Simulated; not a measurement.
In the unnamed program at the LDA level (PAW), IrO2 in the rutile structure (P4_2/mnm) relaxes to a = 4.432 Å, c = 3.137 Å. Ir has 6 nearest neighbours from 1.94 Å (octahedral); O has 3 nearest neighbours from 1.94 Å (trigonal planar). Against the elements it lies at -966 meV/atom, with no fitted shifts.

Electronic character: metallic (no gap).

The bulk modulus is 312 GPa. The relaxed-ion elastic constants in GPa are C11 = 354, C12 = 304, C13 = 234, C33 = 714, C44 = 114, C66 = 250. The elastic constants imply a Debye temperature near 457 K. The highest mode at Γ lies at 95.8 meV.

Measured, for comparison: a (Å) 4.505 [room temperature; as given in Zenji Hiroi, Progress in Solid State Chemistry (2015), arXiv:1503.02262] against 4.432; c (Å) 3.159 [room temperature; as given in Zenji Hiroi, Progress in Solid State Chemistry (2015), arXiv:1503.02262] against 3.137; ΔH_f (eV/atom) -0.84 [room temperature; 298 K; sources disagree; as given in arXiv:1811.08952] against -0.97. The calculation is for a static lattice.

The cell was relaxed with LDA under the symmetry of its start. The run is not spin-polarised. As this level gives no gap, shear constants depend on the k-mesh and smearing (Fermi–Dirac, 0.1 eV here). The references are the lowest solids computed at this level, not always the standard phases (solids in place of the gases). Scalar-relativistic: spin–orbit coupling is off unless named, which matters more the heavier the elements.

Potentials: the earlier of the program's two PAW sets. The files were generated under PBE; for other functionals the program regenerates the frozen cores, and for LDA and PBEsol the local potential too.
